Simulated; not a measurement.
# CHOSi (quartet): trial inputs and their diagnosis at a displaced geometry (v2)

2 inputs are run for CHOSi (quartet) as typed; the log has to tell whether the result can be used and what must change.

Method: the settings change from run to run; program: unnamed code, Gaussian basis.

26 further runs of the same task are left out: 14 that didn't finish, 12 set aside as unsound or not needed. Runs told in other sessions of the task aren't counted.

**1. The geometry**

The geometry is a PBE0/def2-TZVP stationary point (not a proven minimum) with its atoms shifted at random (size 0.100 Å).

4 atoms, charge 0, spin multiplicity 4.

Atoms are counted from 1 here; the program's logs count them from 0.

Bond lengths: C1–O2 1.265 Å, O2–Si3 1.703 Å, Si3–H4 1.440 Å. Angles: C1–O2–Si3 139.4°, O2–Si3–H4 116.5°.

**2. Input 1**

Input file in.yaml:

```yaml
crystal:
  periodic: [false, false, false]
  atoms:
    - {symbol: C, position_ang: [0.089692, 0.343918, 1.717058]}
    - {symbol: O, position_ang: [-0.075182, -0.292904, 0.636773]}
    - {symbol: Si, position_ang: [0.001438, -0.028413, -1.044065]}
    - {symbol: H, position_ang: [0.084547, 1.342932, -1.476252]}
basis:
  gaussian: {orbitals: def2-SVP}
magnetization: {spin_polarized: false, initial_magnetization: 3}
hamiltonian: {xc: r2scan}
correlation: {method: sc_nevpt2, electrons: outside_noble_gas, active_space: {window: {electrons: 5, orbitals: 5}}}
```

Launch:

```
$ dft run in.yaml --threads 1 --pin off --events-out ev --progress --plain --max-ram 2393MiB
```

Standard output:

```text
Error: invalid value for `correlation.active_space`: it starts from restricted Hartree–Fock orbitals; set hamiltonian.xc: hf without magnetization.spin_polarized
```

Wall time 0.03 s (1 thread of Arm Neoverse V2, shared host).

**Diagnosis.** The run was refused. An active space is asked on a functional's orbitals. Cure: start from Hartree-Fock.

**3. Input 2**

Input file in.yaml:

```yaml
crystal:
  periodic: [false, false, false]
  atoms:
    - {symbol: C, position_ang: [0.089692, 0.343918, 1.717058]}
    - {symbol: O, position_ang: [-0.075182, -0.292904, 0.636773]}
    - {symbol: Si, position_ang: [0.001438, -0.028413, -1.044065]}
    - {symbol: H, position_ang: [0.084547, 1.342932, -1.476252]}
basis:
  gaussian: {orbitals: 6-31G}
magnetization: {spin_polarized: false, initial_magnetization: 3}
correlation: {active_space: {ras: {orbitals: [6, 3, 17], electrons: 35, max_holes: 2, max_particles: 2}, fixed_orbitals: true}}
output: {forces: true}
```

The command is unchanged.

Standard output:

```text
Functional definition: HF
  name "HF"
  cite "Fock, Z. Phys. 61, 126 (1930) doi:10.1007/BF01340294"
  parent pbe
  exchange = exact_x
  correlation = 0
374 factors; integrals over basis functions are off by at most 1.9e-4 eV
mean field evaluation 1: about -10936.1440 eV, gradient 1.8e1 eV
mean field evaluation 2: about -10936.1559 eV, gradient 1.9e1 eV
mean field evaluation 4: about -10938.2499 eV, gradient 3.6e0 eV
mean field evaluation 8: about -10938.3257 eV, gradient 6.5e-2 eV
mean field evaluation 16: about -10938.2913 eV, gradient 8.8e-1 eV
mean field -10938.32579244 eV, -401.9760586086 hartree, gradient 2.1e-6 eV, S^2 3.750000; 4 other end points of the search recorded, 0 dependent functions left out
reference -10938.32579244 eV, -401.9760586086 hartree; 16, 13 occupied and 17, 20 virtual orbitals, 374 factors
Error: 35 electrons in 26 orbitals form no window around the highest filled level of the reference
```

Wall time 0.3 s (1 thread of Arm Neoverse V2, shared host).

What is wrong: The run stopped with an error. The electron count of the restricted space is wrong. Fix: count the correlated electrons again.

**4. How the runs ended**

| input | level | ended | cause | time |
| --- | --- | --- | --- | --- |
| 1 | NEVPT2(5,5)/def2-SVP | refused | an active space is asked on a functional's orbitals | 0.03 s |
| 2 | CISD/6-31G | stopped by an error | the electron count of the restricted space is wrong | 0.3 s |

1 refused, 1 stopped by an error.
